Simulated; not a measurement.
# CH4Si (singlet): inputs that go wrong

3 inputs are run for CH4Si (singlet) as typed; the log has to tell whether the result can be used and what must change.

The runs use an electronic-structure code, Gaussian basis; the settings change from run to run.

19 further runs of the same task are left out: 7 that didn't finish, 12 set aside as unsound or not needed.

### Step 1. The geometry

The geometry is a PBE0/def2-TZVP stationary point (not a proven minimum).

6 atoms, charge 0, spin multiplicity 1.

Atoms are counted from 1 here; the program's logs count them from 0.

Bond lengths: Si1–C2 1.893 Å, Si1–H3 1.531 Å, C2–H4 1.091 Å, C2–H5 1.098 Å, C2–H6 1.098 Å. Angles: C2–Si1–H3 94.2°, Si1–C2–H4 113.8°, Si1–C2–H5 109.6°, Si1–C2–H6 109.6°, H4–C2–H5 109.0°, H4–C2–H6 109.0°, H5–C2–H6 105.5°.

### Step 2. Try 1

in.yaml reads:

```yaml
crystal:
  periodic: [false, false, false]
  atoms:
    - {symbol: Si, position_ang: [0.000000, -0.078870, 0.665530]}
    - {symbol: C, position_ang: [0.000000, 0.038824, -1.223517]}
    - {symbol: H, position_ang: [0.000000, 1.437843, 0.873048]}
    - {symbol: H, position_ang: [0.000000, -0.930054, -1.724242]}
    - {symbol: H, position_ang: [0.873556, 0.613614, -1.556876]}
    - {symbol: H, position_ang: [-0.873557, 0.613614, -1.556876]}
basis:
  gaussian: {orbitals: "6-31G*"}
correlation: {method: sc_nevpt2, electrons: valence, active_space: {window: {electrons: 2, orbitals: 2}, places: [1, 2]}}
```

Started as:

```bash
$ dft run in.yaml --threads 1 --pin off --events-out ev --progress --plain --max-ram 2393MiB
```

The program printed:

```text
Error: invalid value for `correlation.active_space`: name one of window, places and ras
```

It took 0.03 s on 1 thread of Arm Neoverse V1, shared host.

Diagnosis: The run was refused. The active space is defined twice. To mend it, keep one definition.

### Step 3. Try 2

in.yaml reads:

```yaml
crystal:
  periodic: [false, false, false]
  atoms:
    - {symbol: Si, position_ang: [0.000000, -0.078870, 0.665530]}
    - {symbol: C, position_ang: [0.000000, 0.038824, -1.223517]}
    - {symbol: H, position_ang: [0.000000, 1.437843, 0.873048]}
    - {symbol: H, position_ang: [0.000000, -0.930054, -1.724242]}
    - {symbol: H, position_ang: [0.873556, 0.613614, -1.556876]}
    - {symbol: H, position_ang: [-0.873557, 0.613614, -1.556876]}
basis:
  gaussian: {orbitals: "6-31++G**"}
magnetization: {spin_polarized: false, initial_magnetization: 1}
correlation: {method: ccsd_t, electrons: all, diis_vectors: 12}
```

Launched as before.

The program printed:

```text
Error: a molecule whose nuclei and cores have a total charge of 24 cannot have a net charge of 0 together with 1 unpaired electrons
```

Wall time 0.03 s (1 thread of Arm Neoverse V1, shared host).

**Diagnosis.** The run was refused. The number of unpaired electrons doesn't fit the electron count. To mend it, make charge and initial_magnetization agree.

### Step 4. Try 3

in.yaml reads:

```yaml
crystal:
  periodic: [false, false, false]
  atoms:
    - {symbol: Si, position_ang: [0.000000, -0.078870, 0.665530]}
    - {symbol: C, position_ang: [0.000000, 0.038824, -1.223517]}
    - {symbol: H, position_ang: [0.000000, 1.437843, 0.873048]}
    - {symbol: H, position_ang: [0.000000, -0.930054, -1.724242]}
    - {symbol: H, position_ang: [0.873556, 0.613614, -1.556876]}
    - {symbol: H, position_ang: [-0.873557, 0.613614, -1.556876]}
basis:
  gaussian: {orbitals: 6-31G}
correlation: {active_space: {window: {electrons: 3, orbitals: 2}}}
```

Launched as before.

The program printed:

```text
Functional definition: HF
  name "HF"
  cite "Fock, Z. Phys. 61, 126 (1930) doi:10.1007/BF01340294"
  parent pbe
  exchange = exact_x
  correlation = 0
395 factors; integrals over basis functions are off by at most 2.2e-4 eV
mean field evaluation 1: about -8951.7306 eV, gradient 1.8e1 eV
mean field evaluation 2: about -8951.7296 eV, gradient 1.8e1 eV
mean field evaluation 4: about -8952.6816 eV, gradient 1.5e0 eV
mean field evaluation 8: about -8952.6943 eV, gradient 7.2e-6 eV
mean field -8952.69431323 eV, -329.0054476572 hartree, gradient 1.8e-6 eV, S^2 0.000000; 0 other end points of the search recorded, 0 dependent functions left out
reference -8952.69431323 eV, -329.0054476572 hartree; 12, 12 occupied and 18, 18 virtual orbitals, 395 factors
Error: 3 electrons in 2 orbitals form no window around the highest filled level of the reference
```

It took 0.18 s on 1 thread of Arm Neoverse V1, shared host.

**Diagnosis.** The run stopped with an error. The active window can't be built from these electrons and orbitals. Cure: choose counts that fit the spin, the electrons and the basis.

### Step 5. Summary

```csv
try,level,ended,cause,time
1,"NEVPT2(2,2)/6-31G*",refused,the active space is defined twice,0.03 s
2,CCSD(T) on ROHF/6-31++G**,refused,the number of unpaired electrons doesn't fit the electron count,0.03 s
3,"CASSCF(3,2)/6-31G",stopped by an error,the active window can't be built from these electrons and orbitals,0.18 s
```

2 refused, 1 stopped by an error.
